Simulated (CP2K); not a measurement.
# SF4 (sulfur tetrafluoride): PBE/DZVP-MOLOPT-SR-GTH (core potential), part 2 of 2

CP2K 2026.2. The steps go on from the part before.

## (3) The distorted shape, same level

run.inp reads:

```
&GLOBAL
  PROJECT_NAME run
  RUN_TYPE ENERGY
  PRINT_LEVEL MEDIUM
&END GLOBAL

&FORCE_EVAL
  METHOD QS
  &DFT
    BASIS_SET_FILE_NAME BASIS_MOLOPT
    POTENTIAL_FILE_NAME GTH_POTENTIALS
    &QS
      METHOD GPW
      EPS_DEFAULT 1.0E-10
    &END QS
    ! real-space grids
    &MGRID
      CUTOFF 400
      REL_CUTOFF 50
      NGRIDS 4
    &END MGRID
    &POISSON
      PERIODIC NONE
      POISSON_SOLVER MULTIPOLE
    &END POISSON
    &SCF
      SCF_GUESS ATOMIC
      EPS_SCF 1.0E-06
      MAX_SCF 40
      &OT
        MINIMIZER DIIS
        PRECONDITIONER FULL_SINGLE_INVERSE
      &END OT
      &OUTER_SCF
        EPS_SCF 1.0E-06
        MAX_SCF 5
      &END OUTER_SCF
    &END SCF
    &XC
      &XC_FUNCTIONAL PBE
      &END XC_FUNCTIONAL
    &END XC
    &PRINT
      &MOMENTS
        PERIODIC F
        REFERENCE COM
        MAX_MOMENT 1
      &END MOMENTS
      &MO_CUBES
        NLUMO 3
        NHOMO -1
        WRITE_CUBE F
      &END MO_CUBES
      &HIRSHFELD OFF
      &END HIRSHFELD
    &END PRINT
  &END DFT
  ! structure
  &SUBSYS
    &CELL
      ABC 10 8.8 9
      PERIODIC NONE
    &END CELL
    &COORD
      F     -0.611700    -0.450345     1.220825
      S      0.013500    -0.579745    -0.194975
      F      1.486200    -0.684345     0.539425
      F     -1.490600    -0.299645    -0.810175
      F      0.400600     1.124600    -0.563100
    &END COORD
    &TOPOLOGY
      &CENTER_COORDINATES
      &END CENTER_COORDINATES
    &END TOPOLOGY
    &KIND F
      BASIS_SET DZVP-MOLOPT-SR-GTH-q7
      POTENTIAL GTH-PBE-q7
    &END KIND
    &KIND S
      BASIS_SET DZVP-MOLOPT-SR-GTH-q6
      POTENTIAL GTH-PBE-q6
    &END KIND
  &END SUBSYS
&END FORCE_EVAL
```

Run with:

```bash
$ OMP_NUM_THREADS=1 cp2k.psmp -i run.inp -o run.out
```

The program printed:

```text
CP2K| version string:                                       CP2K version 2026.2
 CP2K| Input file name                                                   run.inp

 GLOBAL| Basis set file name                                        BASIS_MOLOPT
 GLOBAL| Potential file name                                      GTH_POTENTIALS
 GLOBAL| Coordinate file name                                      __STD_INPUT__
 GLOBAL| Method name                                                        CP2K
 GLOBAL| Project name                                                        run
 GLOBAL| Run type                                                         ENERGY
 GLOBAL| FFT library                                                       FFTW3
 GLOBAL| Diagonalization library                                       ScaLAPACK
 GLOBAL| Global print level                                               MEDIUM
 GLOBAL| Total number of message passing processes                             1
 GLOBAL| Number of threads for this process                                    1
 GLOBAL| CPU model name                                                  UNKNOWN

 CELL| Volume [angstrom^3]:                                           792.000000
 CELL| Vector a [angstrom]:      10.000     0.000     0.000   |a| =    10.000000
 CELL| Vector b [angstrom]:       0.000     8.800     0.000   |b| =     8.800000
 CELL| Vector c [angstrom]:       0.000     0.000     9.000   |c| =     9.000000
 CELL| Angle (b,c), alpha [degree]:                                    90.000000
 CELL| Angle (a,c), beta  [degree]:                                    90.000000
 CELL| Angle (a,b), gamma [degree]:                                    90.000000
 CELL| Numerically orthorhombic:                                             YES
 CELL| Periodicity                                                          NONE

 GENERATE|  Preliminary Number of Bonds generated:                             0
 GENERATE|  Achieved consistency in connectivity generation.

 PW_GRID| Information for grid number                                          1
 PW_GRID| Cutoff [a.u.]                                                     31.8
 PW_GRID| spherical cutoff:                                                   NO
 PW_GRID|   Bounds   1              0      49                Points:          50
 PW_GRID|   Bounds   2              0      49                Points:          50
 PW_GRID|   Bounds   3              0      49                Points:          50
 PW_GRID| Volume element (a.u.^3)  0.4276E-01     Volume (a.u.^3)      5344.6810
 PW_GRID| Grid span                                                    HALFSPACE

 DFT| Spin restricted Kohn-Sham (RKS) calculation                            RKS
 DFT| Multiplicity                                                             1
 DFT| Number of spin states                                                    1
 DFT| Charge                                                                   0
 DFT| Self-interaction correction (SIC)                                       NO
 DFT| Cutoffs: density                                              1.000000E-10
 DFT|          gradient                                             1.000000E-10
 DFT|          tau                                                  1.000000E-10
 DFT|          cutoff_smoothing_range                               0.000000E+00
 DFT| XC density smoothing                                                  NONE
 DFT| XC derivatives                                                          PW

 FUNCTIONAL| PBE:

 QS| Method:                                                                 GPW
 QS| Density plane wave grid type                        NON-SPHERICAL FULLSPACE
 QS| Number of grid levels:                                                    4
 QS| Density cutoff [a.u.]:                                                200.0
 QS| Multi grid cutoff [a.u.]: 1) grid level                               200.0
 QS|                           2) grid level                                66.7
 QS|                           3) grid level                                22.2
 QS|                           4) grid level                                 7.4
 QS| Grid level progression factor:                                          3.0
 QS| Relative density cutoff [a.u.]:                                        25.0
 QS| Interaction thresholds: eps_pgf_orb:                                1.0E-05
 QS|                         eps_filter_matrix:                          0.0E+00
 QS|                         eps_core_charge:                            1.0E-12
 QS|                         eps_rho_gspace:                             1.0E-10
 QS|                         eps_rho_rspace:                             1.0E-10
 QS|                         eps_gvg_rspace:                             1.0E-05
 QS|                         eps_ppl:                                    1.0E-02
 QS|                         eps_ppnl:                                   1.0E-07

 ATOMIC KIND INFORMATION

  1. Atomic kind: F                                     Number of atoms:       4

     Orbital Basis Set                                     DZVP-MOLOPT-SR-GTH-q7

       Number of orbital shell sets:                                           1
       Number of orbital shells:                                               5
       Number of primitive Cartesian functions:                                5
[... 123 lines left out ...]
  Step     Update method      Time    Convergence         Total energy    Change
[... 3 lines left out ...]
  Decoupling Energy:                                               0.0015580889
[... 3 lines left out ...]
  Decoupling Energy:                                               0.0002947632
[... 3 lines left out ...]
  Decoupling Energy:                                               0.0004439761
[... 3 lines left out ...]
  Decoupling Energy:                                               0.0002672455
[... 3 lines left out ...]
  Decoupling Energy:                                               0.0003372126
[... 3 lines left out ...]
  Decoupling Energy:                                               0.0003088571
[... 3 lines left out ...]
  Decoupling Energy:                                               0.0002878915
[... 3 lines left out ...]
  Decoupling Energy:                                               0.0002755104
[... 3 lines left out ...]
  Decoupling Energy:                                               0.0002655236
[... 3 lines left out ...]
  Decoupling Energy:                                               0.0002582670
[... 3 lines left out ...]
  Decoupling Energy:                                               0.0002548313
[... 3 lines left out ...]
  Decoupling Energy:                                               0.0002535920
[... 3 lines left out ...]
  Decoupling Energy:                                               0.0002530405
[... 3 lines left out ...]
  Decoupling Energy:                                               0.0002522652
[... 3 lines left out ...]
  Decoupling Energy:                                               0.0002516979
[... 3 lines left out ...]
  Decoupling Energy:                                               0.0002514579
[... 3 lines left out ...]
  Decoupling Energy:                                               0.0002512728
[... 3 lines left out ...]
  Decoupling Energy:                                               0.0002509538
[... 3 lines left out ...]
  Decoupling Energy:                                               0.0002507882
[... 3 lines left out ...]
  Decoupling Energy:                                               0.0002507545
[... 12 lines left out ...]
  Hartree energy:                                             117.25179223590129
[... 2 lines left out ...]
  Total energy:                                              -107.13297199126322
[... 1 line left out ...]
  outer SCF iter =    1 RMS gradient =   0.25E-04 energy =       -107.1329719913

  ----------------------------------- OT ---------------------------------------
  Minimizer      : DIIS                : direct inversion
                                         in the iterative subspace
                                         using   7 DIIS vectors
                                         safer DIIS on
  Preconditioner : FULL_SINGLE_INVERSE : inversion of
                                         H + eS - 2*(Sc)(c^T*H*c+const)(Sc)^T
  Precond_solver : DEFAULT
  stepsize       :    0.08000000                  energy_gap     :    0.08000000
  eps_taylor     :   0.10000E-15                  max_taylor     :             4
  ----------------------------------- OT ---------------------------------------

  Step     Update method      Time    Convergence         Total energy    Change
  ------------------------------------------------------------------------------
  Decoupling Energy:                                               0.0002507615
     1 OT DIIS     0.80E-01    1.7     0.00009468      -107.1329719929 -1.65E-09
  Decoupling Energy:                                               0.0002510349
     2 OT DIIS     0.80E-01    0.9     0.00005436      -107.1329725764 -5.84E-07
  Decoupling Energy:                                               0.0002509955
     3 OT DIIS     0.80E-01    0.9     0.00003014      -107.1329728401 -2.64E-07
  Decoupling Energy:                                               0.0002510751
     4 OT DIIS     0.80E-01    0.9     0.00001121      -107.1329729415 -1.01E-07
  Decoupling Energy:                                               0.0002510515
     5 OT DIIS     0.80E-01    0.9     0.00000517      -107.1329729526 -1.11E-08
  Decoupling Energy:                                               0.0002510699
     6 OT DIIS     0.80E-01    0.9     0.00000217      -107.1329729553 -2.67E-09
  Decoupling Energy:                                               0.0002510570
     7 OT DIIS     0.80E-01    0.9     0.00000084      -107.1329729558 -4.84E-10

  *** SCF run converged in     7 steps ***

  Electronic density on regular grids:        -33.9999999134        0.0000000866
  Core density on regular grids:               33.9999999990       -0.0000000010
  Total charge density on r-space grids:        0.0000000856
  Total charge density g-space grids:           0.0000000856

  Overlap energy of the core charge distribution:               0.00000000816576
  Self energy of the core charge distribution:               -281.42928447006949
  Core Hamiltonian energy:                                     77.93558458801695
  Hartree energy:                                             117.25192370594998
  Exchange-correlation energy:                                -20.89119678786694

  Total energy:                                              -107.13297295580372

  outer SCF iter =    2 RMS gradient =   0.84E-06 energy =       -107.1329729558
  outer SCF loop converged in   2 iterations or   47 steps

 !-----------------------------------------------------------------------------!
                     Mulliken Population Analysis

 #  Atom  Element  Kind  Atomic population                           Net charge
       1     F        1          7.125531                             -0.125531
       2     S        2          5.078513                              0.921487
       3     F        1          7.260080                             -0.260080
       4     F        1          7.260292                             -0.260292
       5     F        1          7.275583                             -0.275583
 # Total charge                             34.000000                 -0.000000

 !-----------------------------------------------------------------------------!

 ELECTRIC/MAGNETIC MOMENTS
  Reference Point [Bohr]              9.38875972      7.47081375      8.13499694
  Charges
    Electronic=    -34.00000000    Core=    34.00000000    Total=    -0.00000000
  Dipoles are based on the traditional operator.
  Dipole moment [Debye]
    X= -0.2096217E+00 Y= -0.1527035E+01 Z=  0.2957396E-01  Total=      1.5416391

  Eigenvalues of the occupied subspace spin            1
 ---------------------------------------------
      -1.24272691     -1.13433315     -1.13039979     -1.08892202
      -0.73539462     -0.56207188     -0.55684966     -0.52875140
      -0.46545188     -0.44479124     -0.42145801     -0.40820688
      -0.38773523     -0.37436968     -0.37302576     -0.35170633
      -0.31633981
 Fermi Energy [eV] :   -8.608044

  Using OT eigensolver for additional unoccupied orbitals spin            1
  Lowest Eigenvalues of the unoccupied subspace spin            1
 -----------------------------------------------------
 OT| Eigensolver reached convergence in 47 iterations
      -0.15564474     -0.08293481      0.01610668

 HOMO - LUMO gap [eV] :    4.372735

 ENERGY| Total FORCE_EVAL ( QS ) energy [hartree]           -107.132972955803723

 MEMORY| Estimated peak process memory [MiB]                                 703

 -------------------------------------------------------------------------------
 ----                             MULTIGRID INFO                            ----
 -------------------------------------------------------------------------------
 count for grid        1:           4410          cutoff [a.u.]          200.00
 count for grid        2:           2743          cutoff [a.u.]           66.67
 count for grid        3:           1285          cutoff [a.u.]           22.22
 count for grid        4:            141          cutoff [a.u.]            7.41
 total gridlevel count  :           8579

 -------------------------------------------------------------------------------
 -                                                                             -
 -                                T I M I N G                                  -
 -                                                                             -
 -------------------------------------------------------------------------------
 SUBROUTINE                       CALLS  ASD         SELF TIME        TOTAL TIME
                                MAXIMUM       AVERAGE  MAXIMUM  AVERAGE  MAXIMUM
 CP2K                                 1  1.0    0.063    0.063   41.750   41.750
 qs_energies                          1  2.0    0.000    0.000   41.346   41.346
 scf_env_do_scf                       1  3.0    0.000    0.000   40.861   40.861
 scf_env_do_scf_inner_loop           47  4.0    0.003    0.003   39.257   39.257
 qs_ks_update_qs_env                 49  5.0    0.000    0.000   35.182   35.182
 rebuild_ks_matrix                   47  6.0    0.000    0.000   35.180   35.180
 qs_ks_build_kohn_sham_matrix        47  7.0    0.005    0.005   35.180   35.180
 qs_vxc_create                       47  8.0    0.001    0.001   28.219   28.219
 xc_vxc_pw_create                    47  9.0    0.351    0.351   28.218   28.218
 fft_wrap_pw1pw2                    805 10.3    0.012    0.012   22.948   22.948
 fft_wrap_pw1pw2_200                520 11.8    0.142    0.142   22.319   22.319
 xc_rho_set_and_dset_create          47 10.0    0.228    0.228   18.007   18.007
 fft3d_s                            806 12.3   14.479   14.479   14.491   14.491
 xc_pw_derive                       282 11.0    0.002    0.002   13.411   13.411
 xc_functional_eval                  47 11.0    0.000    0.000   12.104   12.104
 -------------------------------------------------------------------------------

 -------------------------------------------------------------------------------
```

Wall time 42 s (1 thread of Arm Neoverse V1, shared host); peak memory 0.69 GiB.

## (4) Outcome

This closing draws on all 2 parts.

Level: PBE/DZVP-MOLOPT-SR-GTH (core potential).

| quantity | value |
| --- | --- |
| first shape: total energy | -107.14108 Eh |
| first shape: dipole moment | 0.55 D |
| first shape: HOMO energy | -8.19 eV |
| first shape: LUMO energy | -2.96 eV |
| first shape: HOMO–LUMO gap | 5.23 eV |
| distorted shape: total energy | -107.13297 Eh |
| distorted shape: dipole moment | 1.54 D |
| distorted shape: HOMO energy | -8.61 eV |
| distorted shape: LUMO energy | -4.24 eV |
| distorted shape: HOMO–LUMO gap | 4.37 eV |
| energy change with the S2–F5 bond stretched from 1.553 to 1.786 Å | 0.220 eV |

With the S2–F5 bond stretched from 1.553 to 1.786 Å the energy rises by 0.22 eV (5.1 kcal/mol). The first shape isn't relaxed at this level, so the change isn't measured from a minimum. Experiment gives 0.63 D for the dipole moment (NIST CCCBDB), so the computed value is 0.08 D (12 %) too low.
